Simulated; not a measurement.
System: chalcopyrite CdSnP2. Method: RPBE (PAW).

Settings: plane-wave cutoff 520 eV, 8×8×8 k mesh, Fermi–Dirac smearing 0.01 eV, scalar-relativistic PAW data made under PBE.

The cell is scaled about its equilibrium volume (c/a stays at 1.956):

Shape and atoms are relaxed at each volume.

```tsv
V (Å³/atom)	P (GPa)	direct gap at Γ (eV)
25.942	2.32	0.414
26.482	1.10	0.322
27.023	0.00	0.233
27.563	-0.97	0.147
28.103	-1.84	0.064
```

A straight line through the gaps at Γ against ln V gives a volume deformation potential dE_g(Γ)/d ln V of -4.4 eV: the gap at Γ widens under compression.

Measured, for comparison: band gap 1.17 eV (temperature not stated, no zero-point or thermal correction, direct or pseudo-direct at Γ; as tabulated in Ghosh et al. (2024), arXiv:2401.16805).

Note: the relaxation could not lower the start's symmetry, so the cell can be a saddle point above a distorted one; the bulk modulus comes from volumes at which shape and atoms were relaxed.

Spin–orbit coupling is not included.
